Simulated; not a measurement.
Property card for CeO₂

CeO2:
```cif
data_CeO2
_chemical_formula_sum 'Ce1 O2'
_space_group_name_H-M_alt 'P 1'
_space_group_IT_number 1
_cell_length_a 3.86375
_cell_length_b 3.86375
_cell_length_c 3.86375
_cell_angle_alpha 60.000
_cell_angle_beta 60.000
_cell_angle_gamma 60.000
loop_
_space_group_symop_operation_xyz
  'x, y, z'
loop_
_atom_site_label
_atom_site_type_symbol
_atom_site_fract_x
_atom_site_fract_y
_atom_site_fract_z
_atom_site_occupancy
Ce1 Ce 0.00000 0.00000 0.00000 1
O1 O 0.25000 0.25000 0.25000 1
O2 O 0.75000 0.75000 0.75000 1
```

Space group Fm-3m (No. 225), fluorite; conventional cell a = 5.4642 Å, b = 5.4642 Å, c = 5.4642 Å, α = 90.00°, β = 90.00°, γ = 90.00°.

Method: plane-wave PAW PBE. Structure relaxed to zero pressure with the same functional. Other levels are named where they apply.

**Cell and energy**

| Item | Value |
|---|---|
| Volume per atom | 13.60 Å³ |
| Density | 7.01 g/cm³ |
| Formation energy from the elements (no fitted shifts) | -3.41 eV/atom |

**Electronic structure**

| Quantity | Value |
|---|---|
| Band gap | 1.89 eV (indirect) |
| Valence-band maximum | on the K–Γ line, 29 % of the way from K |
| Conduction-band minimum | at L (4 equivalent valleys) |
| Smallest direct gap on the standard path | 1.97 eV |
| Electron effective mass | 1.4, 11, 11 mₑ (principal values) |
| Electron effective mass with spin–orbit coupling | 2.0, 12, 12 mₑ (principal values) |
| Hole effective mass | 1.1, 1.4, 2.1 mₑ (principal values) |
| Hole effective mass with spin–orbit coupling | 1.1, 1.4, 2.1 mₑ (principal values) |
| Gap with spin–orbit coupling | 1.80 eV |

**Magnetism**

| Property | Value |
|---|---|
| Magnetic order | non-magnetic (starting moments vanished) |

**Mechanics**

| Quantity | Value |
|---|---|
| Bulk modulus (Birch–Murnaghan fit) | 174 GPa |
| Pressure derivative B′ | 4.5 |
| Elastic constants (relaxed ions, GPa) | C11 = 333, C12 = 94.7, C44 = 48.7 |
| Mechanical stability | stable (all eigenvalues of C positive) |
| Hill bulk and shear moduli | 174 and 70.3 GPa |
| Young's modulus | 186 GPa |
| Poisson's ratio | 0.32 |
| Debye temperature from the elastic constants | 442 K |

**Dielectric response**

| Item | Result |
|---|---|
| Electronic dielectric constant ε∞ (DFPT) | 7.86 |
| Static dielectric constant ε0 (ions relaxed, cell fixed) | 31.6 |
| Born charges (a third of the trace) | Ce +5.75, O -2.88 e |

**Phonons**

| Property | Result |
|---|---|
| Highest zone-centre frequency (without LO–TO term) | 418 cm^-1 |
| Zone-centre stability | no imaginary mode at Γ |
| Dynamical stability on the path | stable (no imaginary branch) |
| Zero-point energy | 52.7 meV/atom |
| Vibrational entropy at 300 K | 22.9 J/(K·mol of atoms) |

**Charges**

| Property | Result |
|---|---|
| Bader charges | Ce +2.30, O -1.15 e |

Measured values beside these (the calculation is for a static lattice, so differences also hold thermal and zero-point effects unless the basis says static lattice):

```tsv
quantity	measured	PBE	basis and source
a (Å)	5.391	5.464	0 K or low temperature; 0 K; extrapolated to 0 K; as given in arXiv:2411.06536
B₀ (GPa)	220	174	room temperature; as given in High Pressure Brillouin Spectroscopy and X-ray Diffraction of Cerium Dioxide, PMC8269805
ε∞	5.31	7.86	temperature not stated; as given in Toward a consistent prediction of defect chemistry in CeO2 (PMC9835833)
C11 (GPa)	403	333	temperature not stated; as given in Atomistic and experimental study on thermal conductivity of bulk and porous cerium dioxide (PMC6474893)
C12 (GPa)	105	94.7	temperature not stated; as given in Atomistic and experimental study on thermal conductivity of bulk and porous cerium dioxide (PMC6474893)
C44 (GPa)	60.0	48.7	temperature not stated; as given in Atomistic and experimental study on thermal conductivity of bulk and porous cerium dioxide (PMC6474893)
ΔH_f (eV/atom)	-3.76	-3.41	room temperature; 298 K; as given in CRC Handbook of Chemistry and Physics, Standard Thermodynamic Properties of Chemical Substances
```

The PBE relaxation kept the symmetry of its start. The workflow began spin-polarised and lost its moments. The 4f shell is in the valence. No Hubbard U is applied. The references are the lowest solids computed at this level, not always the standard phases (solids in place of the gases). Spin–orbit coupling is left out wherever it is not named.

Potentials: the later of the program's two PAW sets.
